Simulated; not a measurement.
# The aluminium atom (doublet): density functionals in cc-pVQZ, part 2 of 2

Gaussian basis; cc-pVQZ, all electrons in the functionals, frozen cores in the correlation of double hybrids and RPA.

### Step 11. r2SCAN0 (unrestricted)

The input, in.yaml:

```yaml
crystal:
  periodic: [false, false, false]
  atoms:
    - {symbol: Al, position_ang: [0.000000, 0.000000, 0.000000]}
basis:
  gaussian: {orbitals: cc-pVQZ}
magnetization: {spin_polarized: true, initial_magnetization: 1}
hamiltonian: {xc: {name: r2SCAN0}}
```

Launch:

```sh
> dft run in.yaml --threads 1 --pin off --events-out ev --progress --plain --max-ram 2393MiB
```

Log, cut to the lines that bear on the results:

```text
Functional definition: r2SCAN0
  name "r2SCAN0"
  cite "Bursch, Neugebauer, Ehlert & Grimme, J. Chem. Phys. 156, 134105 (2022) doi:10.1063/5.0086040"
  cite "Furness, Kaplan, Ning, Perdew & Sun, J. Phys. Chem. Lett. 11, 8208 (2020) doi:10.1021/acs.jpclett.0c02405"
  cite "Furness, Kaplan, Ning, Perdew & Sun, J. Phys. Chem. Lett. 11, 9248 (2020) doi:10.1021/acs.jpclett.0c03077"
  parent r2scan
[...]
322 factors; their error is unknown
[...]
mean field -6594.24322126 eV, -242.3339686428 hartree, gradient 4.7e-5 eV, S^2 0.762757; 0 other end points of the search recorded, 0 dependent functions left out
reference -6594.24323483 eV, -242.3339691416 hartree; 7, 6 occupied and 52, 53 virtual orbitals, 322 factors
Total energy: -6594.24323483 eV, -242.3339691416 hartree
```

Run time: 1.4 s. Hardware: 1 thread of Arm Neoverse V2, shared host.

From the report: ⟨S²⟩ of the determinant 0.763 (pure doublet: 0.75).

### Step 12. BHLYP (unrestricted)

in.yaml: that of step 11 with these lines changed.

```diff
@@ -7,2 +7,2 @@
 magnetization: {spin_polarized: true, initial_magnetization: 1}
-hamiltonian: {xc: {name: r2SCAN0}}
+hamiltonian: {xc: {name: BHLYP}}
```

Same command.

Log:

```text
Functional definition: BHLYP
  name "BHLYP"
  cite "Becke, J. Chem. Phys. 98, 1372 (1993) doi:10.1063/1.464304"
  cite "Becke, Phys. Rev. A 38, 3098 (1988) doi:10.1103/PhysRevA.38.3098"
  cite "Lee, Yang & Parr, Phys. Rev. B 37, 785 (1988) doi:10.1103/PhysRevB.37.785"
  parameter a = 0.5
  exchange = (1 - a)*b88_x + a*exact_x
  correlation = lyp_c
350 factors; their error is unknown
mean field evaluation 1: about -6595.2228 eV, gradient 1.8e0 eV
mean field evaluation 2: about -6595.2829 eV, gradient 5.8e-1 eV
mean field evaluation 4: about -6595.3592 eV, gradient 1.6e-1 eV
mean field evaluation 8: about -6595.3594 eV, gradient 3.3e-4 eV
mean field -6595.35936885 eV, -242.3749863099 hartree, gradient 3.7e-5 eV, S^2 0.757129; 0 other end points of the search recorded, 0 dependent functions left out
reference -6595.35947123 eV, -242.3749900725 hartree; 7, 6 occupied and 52, 53 virtual orbitals, 350 factors
Total energy: -6595.35947123 eV, -242.3749900725 hartree
```

Wall time 0.51 s (1 thread of Arm Neoverse V2, shared host).

From the report: ⟨S²⟩ of the determinant 0.757 (pure doublet: 0.75).

### Step 13. CAM-B3LYP (unrestricted)

in.yaml: that of step 12 with these lines changed.

```diff
@@ -7,2 +7,2 @@
 magnetization: {spin_polarized: true, initial_magnetization: 1}
-hamiltonian: {xc: {name: BHLYP}}
+hamiltonian: {xc: {name: CAM-B3LYP}}
```

Launched as before.

Log, cut to the lines that bear on the results:

```text
Functional definition: CAM-B3LYP
  name "CAM-B3LYP"
  cite "Yanai, Tew & Handy, Chem. Phys. Lett. 393, 51 (2004) doi:10.1016/j.cplett.2004.06.011"
  cite "Iikura, Tsuneda, Yanai & Hirao, J. Chem. Phys. 115, 3540 (2001) doi:10.1063/1.1383587"
  cite "Becke, Phys. Rev. A 38, 3098 (1988) doi:10.1103/PhysRevA.38.3098"
  cite "Lee, Yang & Parr, Phys. Rev. B 37, 785 (1988) doi:10.1103/PhysRevB.37.785"
  cite "Vosko, Wilk & Nusair, Can. J. Phys. 58, 1200 (1980) doi:10.1139/p80-159"
[...]
  # Exact exchange under (alpha + beta erf(omega r))/r, Becke's under what is left of 1/r.
[...]
302 factors; their error is unknown
100 factors; integrals over basis functions are off by at most 8.5e-5 eV
[...]
a density is far from that of the atoms, so the factors are made again for it
354 factors; integrals over basis functions are off by at most 1.5e-4 eV
101 factors; integrals over basis functions are off by at most 3.4e-5 eV
[...]
mean field -6595.32438590 eV, -242.3737007104 hartree, gradient 1.8e-5 eV, S^2 0.756064; 0 other end points of the search recorded, 0 dependent functions left out
reference -6595.32445904 eV, -242.3737033983 hartree; 7, 6 occupied and 52, 53 virtual orbitals, 354 factors
Total energy: -6595.32445904 eV, -242.3737033983 hartree
```

It took 1.2 s on 1 thread of Arm Neoverse V2, shared host.

From the report: ⟨S²⟩ of the determinant 0.756 (pure doublet: 0.75).

### Step 14. wB97X-V (unrestricted)

in.yaml: that of step 13 with these lines changed.

```diff
@@ -7,2 +7,2 @@
 magnetization: {spin_polarized: true, initial_magnetization: 1}
-hamiltonian: {xc: {name: CAM-B3LYP}}
+hamiltonian: {xc: {name: wB97X-V}}
```

Same command.

Log, cut to the lines that bear on the results:

```text
Functional definition: wB97X-V
  name "wB97X-V"
  cite "Mardirossian & Head-Gordon, Phys. Chem. Chem. Phys. 16, 9904 (2014) doi:10.1039/C3CP54374A"
  cite "Becke, J. Chem. Phys. 107, 8554 (1997) doi:10.1063/1.475007"
  cite "Vydrov & Van Voorhis, J. Chem. Phys. 133, 244103 (2010) doi:10.1063/1.3521275"
[...]
      + integral(e_c_pw_opposite_spin*poly(b97_u_opposite, cos0, cos1)) + vv10(b, c)
302 factors; their error is unknown
90 factors; integrals over basis functions are off by at most 8.5e-4 eV
[...]
mean field -6593.93704488 eV, -242.3227168681 hartree, gradient 6.8e-6 eV, S^2 0.755660; 0 other end points of the search recorded, 0 dependent functions left out
reference -6593.93704602 eV, -242.3227169103 hartree; 7, 6 occupied and 52, 53 virtual orbitals, 302 factors
Total energy: -6593.93704602 eV, -242.3227169103 hartree
```

Run time: 1.6 s. Hardware: 1 thread of Arm Neoverse V2, shared host.

From the report: ⟨S²⟩ of the determinant 0.756 (pure doublet: 0.75).

### Step 15. wB97M-V (unrestricted)

in.yaml: that of step 14 with these lines changed.

```diff
@@ -7,2 +7,3 @@
 magnetization: {spin_polarized: true, initial_magnetization: 1}
-hamiltonian: {xc: {name: wB97X-V}}
+hamiltonian: {xc: {name: wB97M-V}}
+output: {orbitals: {seedname: orbitals}}
```

The command is unchanged.

Log, cut to the lines that bear on the results:

```text
Functional definition: wB97M-V
  name "wB97M-V"
  cite "Mardirossian & Head-Gordon, J. Chem. Phys. 144, 214110 (2016) doi:10.1063/1.4952647"
  cite "Becke, J. Chem. Phys. 107, 8554 (1997) doi:10.1063/1.475007"
  cite "Vydrov & Van Voorhis, J. Chem. Phys. 133, 244103 (2010) doi:10.1063/1.3521275"
  # Of w^i u^j: cxij and so on, Table III.
[...]
  gx(w, u) = 1 - cx + cx01*u + cx10*w
  gss(w, u) = css00 + css04*u^4 + css10*w + css20*w^2 + css43*w^4*u^3
  gos(w, u) = cos00 + cos10*w + (cos20 + cos21*u)*w^2 + (cos60 + cos61*u)*w^6
[...]
      + integral(e_c_pw_mod_opposite_spin*gos(b97_w_opposite, b97_u_opposite)) + vv10(b, c)
299 factors; their error is unknown
90 factors; integrals over basis functions are off by at most 8.5e-4 eV
[...]
mean field -6594.80910846 eV, -242.3547646138 hartree, gradient 3.3e-5 eV, S^2 0.751288; 0 other end points of the search recorded, 0 dependent functions left out
reference -6594.80913699 eV, -242.3547656622 hartree; 7, 6 occupied and 52, 53 virtual orbitals, 299 factors
Total energy: -6594.80913699 eV, -242.3547656622 hartree
```

Wall time 2.1 s (1 thread of Arm Neoverse V2, shared host).

From the report: ⟨S²⟩ of the determinant 0.751 (pure doublet: 0.75).

### Step 16. HSE06 (unrestricted)

in.yaml: that of step 15 with these lines changed.

```diff
@@ -7,3 +7,2 @@
 magnetization: {spin_polarized: true, initial_magnetization: 1}
-hamiltonian: {xc: {name: wB97M-V}}
-output: {orbitals: {seedname: orbitals}}
+hamiltonian: {xc: {name: HSE06}}
```

Launched as before.

Log, cut to the lines that bear on the results:

```text
Functional definition: HSE06
  name "HSE06"
  cite "Heyd, Scuseria & Ernzerhof, J. Chem. Phys. 118, 8207 (2003) doi:10.1063/1.1564060"
  cite "Krukau, Vydrov, Izmaylov & Scuseria, J. Chem. Phys. 125, 224106 (2006) doi:10.1063/1.2404663"
  cite "Heyd & Scuseria, J. Chem. Phys. 120, 7274 (2004) doi:10.1063/1.1668634"
  cite "Ernzerhof & Perdew, J. Chem. Phys. 109, 3313 (1998) doi:10.1063/1.476928"
  cite "Perdew, Burke & Ernzerhof, Phys. Rev. Lett. 77, 3865 (1996) doi:10.1103/PhysRevLett.77.3865"
  parent pbe
[...]
  # The whole range is PBE's own exchange, as in plane waves. The composition of these papers is wPBEh.
[...]
322 factors; their error is unknown
27 factors; integrals over basis functions are off by at most 2.0e-5 eV
[...]
mean field -6591.92476942 eV, -242.2487671092 hartree, gradient 1.7e-5 eV, S^2 0.757122; 2 other end points of the search recorded, 0 dependent functions left out
reference -6591.92480018 eV, -242.2487682394 hartree; 7, 6 occupied and 52, 53 virtual orbitals, 322 factors
Total energy: -6591.92480018 eV, -242.2487682394 hartree
```

It took 1.1 s on 1 thread of Arm Neoverse V2, shared host.

From the report: ⟨S²⟩ of the determinant 0.757 (pure doublet: 0.75).

### Step 17. B2PLYP (unrestricted)

in.yaml: that of step 16 with these lines changed.

```diff
@@ -7,2 +7,3 @@
 magnetization: {spin_polarized: true, initial_magnetization: 1}
-hamiltonian: {xc: {name: HSE06}}
+hamiltonian: {xc: {name: B2PLYP}}
+correlation: {electrons: outside_noble_gas}
```

Same command.

Log, cut to the lines that bear on the results:

```text
Functional definition: B2PLYP
  name "B2PLYP"
  cite "Grimme, J. Chem. Phys. 124, 034108 (2006) doi:10.1063/1.2148954"
  cite "Becke, Phys. Rev. A 38, 3098 (1988) doi:10.1103/PhysRevA.38.3098"
  cite "Lee, Yang & Parr, Phys. Rev. B 37, 785 (1988) doi:10.1103/PhysRevB.37.785"
[...]
354 factors; integrals over basis functions are off by at most 1.5e-4 eV
[...]
mean field -6591.72071654 eV, -242.2412683042 hartree, gradient 9.6e-6 eV, S^2 0.759057; 0 other end points of the search recorded, 0 dependent functions left out
5 core orbitals not correlated: weight in the atoms' cores, before any rotation towards them, 1.000 or more for the frozen orbitals, at most 0.000 for the correlated occupied ones
reference -6591.72081258 eV, -242.2412718334 hartree; 2, 1 occupied and 52, 53 virtual orbitals, 354 factors
second order -1.37054805 eV of doubles, -0.00000000 eV of singles
Total energy: -6592.09086055 eV, -242.2548708456 hartree
```

Run time: 0.72 s. Hardware: 1 thread of Arm Neoverse V2, shared host.

From the report: ⟨S²⟩ of the determinant 0.759 (pure doublet: 0.75).

### Step 18. PBE-QIDH (unrestricted)

in.yaml: that of step 17 with these lines changed.

```diff
@@ -7,3 +7,3 @@
 magnetization: {spin_polarized: true, initial_magnetization: 1}
-hamiltonian: {xc: {name: B2PLYP}}
+hamiltonian: {xc: {name: PBE-QIDH}}
 correlation: {electrons: outside_noble_gas}
```

The command is unchanged.

Log, cut to the lines that bear on the results:

```text
Functional definition: PBE-QIDH
  name "PBE-QIDH"
  cite "Brémond, Sancho-García, Pérez-Jiménez & Adamo, J. Chem. Phys. 141, 031101 (2014) doi:10.1063/1.4890314"
  cite "Perdew, Burke & Ernzerhof, Phys. Rev. Lett. 77, 3865 (1996) doi:10.1103/PhysRevLett.77.3865"
[...]
354 factors; integrals over basis functions are off by at most 1.5e-4 eV
[...]
mean field -6589.16404151 eV, -242.1473122298 hartree, gradient 5.6e-6 eV, S^2 0.762873; 0 other end points of the search recorded, 0 dependent functions left out
5 core orbitals not correlated: weight in the atoms' cores, before any rotation towards them, 1.000 or more for the frozen orbitals, at most 0.000 for the correlated occupied ones
reference -6589.16405094 eV, -242.1473125762 hartree; 2, 1 occupied and 52, 53 virtual orbitals, 354 factors
second order -1.23339043 eV of doubles, -0.00000000 eV of singles
Total energy: -6589.57518108 eV, -242.1624213304 hartree
```

It took 0.72 s on 1 thread of Arm Neoverse V2, shared host.

From the report: ⟨S²⟩ of the determinant 0.763 (pure doublet: 0.75).

### Step 19. RPA-PBE

The input, in.yaml:

```yaml
crystal:
  periodic: [false, false, false]
  atoms:
    - {symbol: Al, position_ang: [0.000000, 0.000000, 0.000000]}
basis:
  gaussian: {orbitals: cc-pVQZ}
magnetization: {spin_polarized: true, initial_magnetization: 1}
hamiltonian: {xc: {name: PBE}}
correlation: {method: rpa, electrons: outside_noble_gas}
```

Same command.

Log, cut to the lines that bear on the results:

```text
Functional definition: PBE
  name "PBE"
  cite "Perdew, Burke & Ernzerhof, Phys. Rev. Lett. 77, 3865 (1996) doi:10.1103/PhysRevLett.77.3865"
  parent pbe
[...]
354 factors; integrals over basis functions are off by at most 1.5e-4 eV
[...]
mean field -6591.50281153 eV, -242.2332604425 hartree, gradient 7.6e-7 eV, S^2 0.755312; 5 other end points of the search recorded, 0 dependent functions left out
5 core orbitals not correlated: weight in the atoms' cores, before any rotation towards them, 1.000 or more for the frozen orbitals, at most 0.000 for the correlated occupied ones
reference -6581.68628896 eV, -241.8725098922 hartree; 2, 1 occupied and 52, 53 virtual orbitals, 354 factors
Total energy: -6584.67339229 eV, -241.9822839147 hartree
```

It took 1.6 s on 1 thread of Arm Neoverse V2, shared host.

From the report: ⟨S²⟩ of the determinant 0.755 (pure doublet: 0.75).

### Step 20. Side by side

```csv
functional,energy (eV),⟨S²⟩,time
SPW92,-6566.4491,0.752,0.69 s
PBE,-6591.5028,0.755,1.3 s
BLYP,-6595.5047,0.754,3 s
revPBE,-6593.8592,0.756,1.2 s
r2SCAN,-6594.3071,0.762,3.8 s
B97M-V,-6593.4402,0.753,6 s
PBE0,-6592.0879,0.757,0.48 s
B3LYP,-6595.8574,0.755,1.4 s
r2SCANh,-6594.2804,0.763,2.1 s
r2SCAN0,-6594.2432,0.763,1.4 s
BHLYP,-6595.3595,0.757,0.51 s
CAM-B3LYP,-6595.3245,0.756,1.2 s
wB97X-V,-6593.9370,0.756,1.6 s
wB97M-V,-6594.8091,0.751,2.1 s
HSE06,-6591.9248,0.757,1.1 s
B2PLYP,-6592.0909,0.759,0.72 s
PBE-QIDH,-6589.5752,0.763,0.72 s
RPA-PBE,-6584.6734,0.755,1.6 s
```

Orbital levels of the runs that wrote orbitals: PBE HOMO -3.08, LUMO -2.75 eV; PBE0 HOMO -3.90, LUMO -2.00 eV; wB97M-V HOMO -5.21, LUMO -0.31 eV.

### Step 21. Results

What follows sums up all 2 parts.

| quantity | value |
| --- | --- |
| spread of total energies | 29.4 eV |
| quickest, slowest | PBE0 0.48 s, B97M-V 6 s |

What this shows: Total energies of different functionals can't be ranked; only differences within one functional count. These atomic energies are the zero for atomisation energies at the same level.
